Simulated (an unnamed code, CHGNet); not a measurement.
# Ladder of methods for the enthalpy of formation of zinc-blende GaP

Reference value: -0.531 ± 0.04 eV/atom (measured, 298 K, copied from a table, unchecked, not corrected to a static lattice, sources range from -0.531 to -0.456; as tabulated in Wang et al. (2021), doi:10.1038/s41598-021-94550-5).

**Question.** What do CHGNet-r²SCAN, LDA, PBE, PBE-D3(BJ), rVV10, r²SCAN-D4, PBE0 give, and how far is each from the reference?

**Answer.** 
```csv
level (code),value (eV/atom),difference (eV/atom)
CHGNet-r²SCAN (CHGNet),-0.468,+0.063
LDA (unnamed code),-0.414,+0.117
PBE (unnamed code),-0.432,+0.099
PBE-D3(BJ) (unnamed code),-0.415,+0.116
rVV10 (unnamed code),-0.424,+0.107
r²SCAN-D4 (unnamed code),-0.525,+0.006
PBE0 (unnamed code),-0.536,-0.005
```

Leaving aside CHGNet-r²SCAN, which can be fitted to such values or carry a doubt: With a margin of 0.075 eV/atom (twice that across the reference) picked here for doubts on the reference and the settings, and for temperature and zero-point motion, these levels can't be ranked. Within 0.2 eV/atom: LDA, PBE, PBE-D3(BJ), rVV10, r²SCAN-D4, PBE0. The least costly first-principles kind among them: DFT without exact exchange (LDA, PBE, PBE-D3(BJ), rVV10, r²SCAN-D4).

The measured value isn't corrected to a static lattice, so vibrations enter the comparison.  All computed values are relative to α-Ga and black P, while thermochemical tables mostly take white P, which is less stable. The differences therefore also hold the energy between the two forms of phosphorus, and a small one doesn't show that a level is accurate. PBE0: hybrids on metals are sensitive to the k mesh and can open a false gap. Values are at the level's own relaxed cell; PBE0 at the r²SCAN cell. The unnamed code's density-functional and Hartree–Fock values are scalar-relativistic unless marked +SOC, with PAW data made under PBE.

Machine-learned potentials (CHGNet-r²SCAN) are trained on DFT data, which may include these solids.

Differences are worked out from the printed values.

The unnamed code is a quantum-chemistry and plane-wave program.
